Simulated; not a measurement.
Results of revPBE (plane waves, PAW) for zinc-blende CuBr.

Numerical settings: plane-wave cutoff 520 eV, 10×10×10 k mesh, Fermi–Dirac smearing 0.01 eV, no spin polarisation, scalar-relativistic PAW data made under PBE.

Pressure at four volumes; x = ln(V/24.477 Å³). One pressure is withheld.

```tsv
V (Å³/atom)	x	P (GPa)
23.009	-0.0618	?
23.498	-0.0408	1.646
24.477	0.0000	0.015
25.946	0.0583	-1.782
```

Task: Pass a parabola P(x) through the three rows shown, estimate the bulk modulus and its pressure derivative near zero pressure, and predict the withheld pressure.

Result: Slopes between the rows: (0.015 − (1.646))/(0.0000 − (-0.0408)) = -39.98 and (-1.782 − (0.015))/(0.0583 − (0.0000)) = -30.82 GPa. Their difference over the span 0.0991 is c = 9.16/0.0991 = 92.4 GPa, so P(x) = 1.646 + (-39.98)(x − (-0.0408)) + 92.4 (x − (-0.0408))(x − (0.0000)). At the middle row B = −dP/dx = −[-39.98 + 92.4 × 0.0408] = 36.2 GPa, and B′ = dB/dP = 2c/B = 5.1. At x = -0.0618 the parabola gives 2.605 GPa; the run gives 2.627 GPa. The Birch–Murnaghan fit to the energies at all volumes has B0 = 35.8 GPa and B′ = 5.3.

Measured, for comparison: bulk modulus 36.6 GPa (temperature not stated, no zero-point or thermal correction; as tabulated in Gopakumar et al. (2017), arXiv:1612.07068). Computed (rounded) less measured: bulk modulus -2 %.

The program is a code for electronic structure.
